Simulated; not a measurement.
CsPbCl₃ (cubic perovskite, space group No. 221) is relaxed with DFT-PBEsol with PAW potentials. What lattice parameters of the conventional cell result?

a = 5.616 Å.

Is it a metal or does it have a gap at this level?

A gap of 1.83 eV, direct.

Measured, for comparison: a (Å) 5.605 [high temperature; as given in Roberto L. Moreira, Anderson Dias, Journal of Physics and Chemistry of Solids (2007), arXiv:cond-mat/0703451] against 5.616. The calculation is for a static lattice.

Space group Pm-3m (cubic perovskite). This is a known high-temperature phase of the composition, computed here at zero pressure and temperature. Symmetry was held in the PBEsol relaxation; of distortions, only those at the zone centre were tested, and some modes there are weakly imaginary. Spin–orbit coupling is left out wherever it is not named.

Potentials: the later of the program's two PAW sets.
